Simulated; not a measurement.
**PH (singlet): inputs that go wrong at distance P1–H2 = 1.754 Å**

3 inputs are run for PH (singlet) as typed; the log has to tell whether the result can be used and what must change.

Computed with an electronic-structure code, Gaussian basis. Level: the settings change from run to run.

24 further runs of the same task are left out: 4 for a known fault of the program, 17 that didn't finish, 3 set aside as unsound or not needed. Runs told in other sessions of the task aren't counted.

### Step 1. The system

The geometry derives from a PBE0/def2-TZVP stationary point (not a proven minimum). One bond is set to the value named and the two fragments are kept rigid.

2 atoms, charge 0, spin multiplicity 1.

Atoms are counted from 1 here; the program's logs count them from 0.

No contacts short enough for the rule that draws bonds.

### Step 2. Attempt 1

in.yaml

```yaml
crystal:
  periodic: [false, false, false]
  atoms:
    - {symbol: P, position_ang: [0.000000, 0.000000, 0.000000]}
    - {symbol: H, position_ang: [0.000000, 0.000000, 1.754000]}
basis:
  gaussian: {orbitals: "6-31G*", point_charges: [{charge: -0.50, position_ang: [3.229, -0.178, 0.698]}]}
magnetization: {spin_polarized: false}
correlation: {method: afqmc, electrons: outside_noble_gas}
```

Started as:

```bash
> dft run in.yaml --threads 1 --pin off --events-out ev --progress --plain --max-ram 2393MiB
```

The program printed:

```text
Error: YAML parse error: error: line 9 column 23: unknown variant `afqmc`, expected one of mp2, rpa, ccsd, ccsd_t, bccd, bccd_t, ccsdt, ccsdt_q, ccsdt_q_b, ccsdtq, fci, sc_nevpt2, fic_nevpt4_sd, fic_mrcisd_q, fic_mrcisd_q_relaxed
 --> <input>:9:23
  |
7 |   gaussian: {orbitals: "6-31G*", point_charges: [{charge: -0.50, position_ang: [3.229, …
8 | magnetization: {spin_polarized: false}
9 | correlation: {method: afqmc, electrons: outside_noble_gas}
  |                       ^ unknown variant `afqmc`, expected one of mp2, rpa, ccsd, ccsd_t, bccd, bccd_t, ccsdt, ccsdt_q, ccsdt_q_b, ccsdtq, fci, sc_nevpt2, fic_nevpt4_sd, fic_mrcisd_q, fic_mrcisd_q_relaxed
```

Run time: 0.03 s. Hardware: 1 thread of Intel Xeon at 2.60GHz, shared host.

Diagnosis: The run was refused. The method's name isn't one that the program knows. To mend it, name one from the list in the message.

### Step 3. Attempt 2

in.yaml

```yaml
crystal:
  periodic: [false, false, false]
  atoms:
    - {symbol: P, position_ang: [0.300000, 0.000000, 1.754000]}
    - {symbol: H, position_ang: [0.000000, 0.000000, 1.754000]}
basis:
  gaussian: {orbitals: 6-31G}
magnetization: {spin_polarized: false}
correlation: {method: bccd_t, electrons: all}
output: {forces: true}
```

The command is unchanged.

The program printed, cut to the lines that bear on the results:

```text
Functional definition: HF
  name "HF"
  cite "Fock, Z. Phys. 61, 126 (1930) doi:10.1007/BF01340294"
  parent pbe
[...]
173 factors; integrals over basis functions are off by at most 1.5e-4 eV
[...]
mean field -9094.50677636 eV, -334.2169595532 hartree, gradient 6.8e-7 eV, S^2 0.000000; 3 other end points of the search recorded, 0 dependent functions left out; unrestricted orbitals would lower it
[...]
determinant -9094.50677636 eV, -334.2169595532 hartree, with singles and doubles -9095.76425980 eV, -334.2631712173 hartree
determinant -9092.50527780 eV, -334.1434058377 hartree, with singles and doubles -9093.19405268 eV, -334.1687178476 hartree
unrestricted determinant -9095.91220597 eV, -334.2686081386 hartree, S^2 1.0000
reference -9094.50677636 eV, -334.2169595532 hartree; 8, 8 occupied and 7, 7 virtual orbitals, 173 factors
second order -0.86515775 eV of doubles, -0.00000000 eV of singles
cycle   1  -1.25915138 eV  change   -1.7e-3 eV  update   1.0e-2
[...]
cycle  11  -1.33845657 eV  change    4.2e-6 eV  update   8.8e-7
perturbative correction -0.09285052 eV, -0.0034121937 hartree
WARN: these amplitudes may be one of several solutions (largest doubles amplitude 0.60, level shift 0.00 eV)
[...]
Total energy: -9095.93808345 eV, -334.2695591185 hartree
Atom 0 at     0.300000     0.000000     1.754000 Å, force  1194.331444     0.000000    -0.000000 eV/Å
Atom 1 at     0.000000     0.000000     1.754000 Å, force -1194.331444    -0.000000     0.000000 eV/Å
Dipole moment:    -0.442909    -0.000000     0.000000 e Å
```

Wall time 0.39 s (1 thread of Intel Xeon at 2.60GHz, shared host).

Diagnosis: The run converged, which proves nothing about the input. One atom lies on top of another. The shortest distance is 0.30 Å, against 1.75 Å in the geometry of step 1. Its energy belongs to another geometry. To mend it, restore its position.

### Step 4. Attempt 3

in.yaml

```yaml
crystal:
  periodic: [false, false, false]
  atoms:
    - {symbol: P, position_ang: [0.300000, 0.050000, 2.054000]}
    - {symbol: H, position_ang: [0.000000, 0.000000, 1.754000]}
basis:
  gaussian: {orbitals: def2-SVPD}
magnetization: {spin_polarized: false}
hamiltonian: {xc: {name: B3LYP}}
correlation: {method: ccsdt_q, electrons: all}
```

The command is unchanged.

The program printed, cut to the lines that bear on the results:

```text
Functional definition: B3LYP
  name "B3LYP"
  cite "Stephens, Devlin, Chabalowski & Frisch, J. Phys. Chem. 98, 11623 (1994) doi:10.1021/j100096a001"
  cite "Becke, Phys. Rev. A 38, 3098 (1988) doi:10.1103/PhysRevA.38.3098"
  cite "Lee, Yang & Parr, Phys. Rev. B 37, 785 (1988) doi:10.1103/PhysRevB.37.785"
  cite "Vosko, Wilk & Nusair, Can. J. Phys. 58, 1200 (1980) doi:10.1139/p80-159"
[...]
418 factors; integrals over basis functions are off by at most 1.4e-7 eV
[...]
mean field -9206.83990312 eV, -338.3451258196 hartree, gradient 5.2e-6 eV, S^2 0.000000; 2 other end points of the search recorded, 0 dependent functions left out; unrestricted orbitals would lower it
[...]
unrestricted determinant -9190.44210982 eV, -337.7425180306 hartree, S^2 1.0289
reference -9188.64704796 eV, -337.6765507238 hartree; 8, 8 occupied and 24, 24 virtual orbitals, 418 factors
second order -3.52022828 eV of doubles, -0.14633222 eV of singles
cycle   1  -4.10866246 eV  change   -4.4e-1 eV  update   6.4e-2
[...]
cycle  20  -4.79356498 eV  change   -7.1e-7 eV  update   3.3e-7
perturbative correction -0.03067444 eV, -0.0011272650 hartree
WARN: these amplitudes may be one of several solutions (largest doubles amplitude 0.93, level shift 0.00 eV)
Total energy: -9193.47128739 eV, -337.8538382528 hartree
```

Wall time 7.5 s (1 thread of Intel Xeon at 2.60GHz, shared host).

What is wrong: The run converged, which proves nothing about the input. One atom lies on top of another. The shortest distance is 0.43 Å, against 1.75 Å in the geometry of step 1. Its energy belongs to another geometry. Cure: restore its position.

### Step 5. How the runs ended

| attempt | level | ended | cause | time |
| --- | --- | --- | --- | --- |
| 1 | 'afqmc'/6-31G* | refused | the method's name isn't one that the program knows | 0.03 s |
| 2 | BCCD(T) on RHF/6-31G | converged | one atom lies on top of another | 0.39 s |
| 3 | CCSDT(Q)/def2-SVPD | converged | one atom lies on top of another | 7.5 s |

1 refused, 2 converged. The input that converges on a wrong geometry or spin is the dangerous one: no error points at it, so geometry and ⟨S²⟩ have to be checked.
